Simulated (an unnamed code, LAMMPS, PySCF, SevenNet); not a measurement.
**Ladder of methods for the bulk modulus B0 of rock-salt LiF**

Reference value: 76.3 GPa (measured, 0 K value with the zero-point phonon effect removed; as tabulated in Mejia-Rodriguez and Trickey (2018), arXiv:1807.09216).

```
level (code)                                                     value (GPa)  cell (Å³/atom)  error (%)
---------------------------------------------------------------  -----------  --------------  ---------
ionic model joung2008 (rigid ions, set for SPC/E water, LAMMPS)          126            9.84        +65
SevenNet-l3i5 (SevenNet)                                                59.3            8.52        -22
LDA (unnamed code)                                                            86.8            7.47      +13.8
PBE (unnamed code)                                                            67.1            8.41      -12.1
r²SCAN (unnamed code)                                                         77.4            7.94       +1.4
HSE06 (unnamed code)                                                          73.6            8.07       -3.5
Hartree–Fock (PySCF)                                                79.0 ± 2            7.96       +3.5
```

Leaving aside ionic model joung2008, which can be fitted to such values or carry a doubt: Nearest, and too close to rank with a margin of 1.7 % (twice that across the reference) picked here for doubts on the reference and the settings: r²SCAN (+1.4 %), HSE06 (-3.5 %) and, given its bar of ± 2 GPa, Hartree–Fock (+3.5 %). SevenNet-l3i5 (-22 %) misses by most. Within 15 %: LDA, PBE, r²SCAN, HSE06, Hartree–Fock. Exact exchange isn't needed for a close value here: r²SCAN does without it, while LDA is too stiff and PBE too soft.

A ± on a computed value is a rough bar: the spread of its extrapolation, a floor set from checks against published values, or a statistical error. Each level is taken at its own relaxed cell. Cutoffs and k meshes differ between the levels. The unnamed code's density-functional values are scalar-relativistic, with PAW data made under PBE. The Hartree–Fock value rests on pseudopotentials made for Hartree–Fock.

Empirical potentials (ionic model joung2008) are fitted to chosen data, which need not cover the solid at hand: agreement can be built in, and what lay outside the fit can be far off. Machine-learned potentials (SevenNet-l3i5) are trained on DFT data, which may include these solids.

Differences are worked out from the printed values.

The unnamed code is a quantum-chemistry and plane-wave program.
